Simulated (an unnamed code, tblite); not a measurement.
Band gap of chalcopyrite ZnSiP2: levels of theory against measurement

Reference value: 2.1 eV (measured, temperature not stated, not corrected to a static lattice, single crystal, optical, our sources range from 2.07 to 2.30; as tabulated in Martinez et al. (2015), arXiv:1506.05371).

```tsv
level (code)	value (eV)	cell (Å³/atom)
IPEA1-xTB (tblite)	2.97	19.33
LDA (unnamed code)	1.13 (direct)	19.01
BLYP (unnamed code)	[?]	20.27
PBE (unnamed code)	[?]	19.34
PBEsol (unnamed code)	1.13 (direct)	19.01
revPBE (unnamed code)	1.45 (direct)	19.70
PBE-D3(BJ) (unnamed code)	1.27 (direct)	18.66
PBEsol-D3(BJ) (unnamed code)	[?]	18.21
r²SCAN (unnamed code)	1.56 (direct)	18.92
r²SCAN-D4 (unnamed code)	1.53 (direct)	18.71
r²SCAN+rVV10 (unnamed code)	1.49 (direct)	18.77
```

Question: What belongs in the gaps?

Answer: 
- BLYP (unnamed code), value (eV): 1.63
- PBE (unnamed code), value (eV): 1.36 (direct)
- PBEsol-D3(BJ) (unnamed code), value (eV): 1.10 (direct)

Differences against the reference: IPEA1-xTB +0.87 eV, LDA -0.97 eV, BLYP -0.47 eV, PBE -0.74 eV, PBEsol -0.97 eV, revPBE -0.65 eV, PBE-D3(BJ) -0.83 eV, PBEsol-D3(BJ) -1.00 eV, r²SCAN -0.54 eV, r²SCAN-D4 -0.57 eV, r²SCAN+rVV10 -0.61 eV.

Leaving aside IPEA1-xTB (doubt noted below): Closest of the ranked levels: BLYP (-0.47 eV). Once the reference is moved by up to 0.20 eV (a margin picked here for doubts on the reference and the settings, and for temperature and zero-point motion) and values within 0.03 eV count as equal, the farthest can be PBEsol-D3(BJ) (-1.00 eV), PBEsol (-0.97 eV) or LDA (-0.97 eV). All 10 levels lie below the reference.

Semilocal Kohn–Sham gaps run low as a rule, and all computed gaps are for a static lattice, while measured ones hold electron–phonon shifts unless said otherwise.  IPEA1-xTB: the gap is read on the k mesh or supercell of the run alone and can be too large. IPEA1-xTB: this parameter set was refitted to ionisation energies, not structures. Values are at the level's own relaxed cell; LDA at the measured cell (atoms relaxed with PBEsol); PBEsol at the measured cell (atoms relaxed with PBEsol). Cutoffs differ between the levels. The unnamed code's density-functional and Hartree–Fock values are scalar-relativistic unless marked +SOC, with PAW data made under PBE.

Differences are worked out from the printed values.
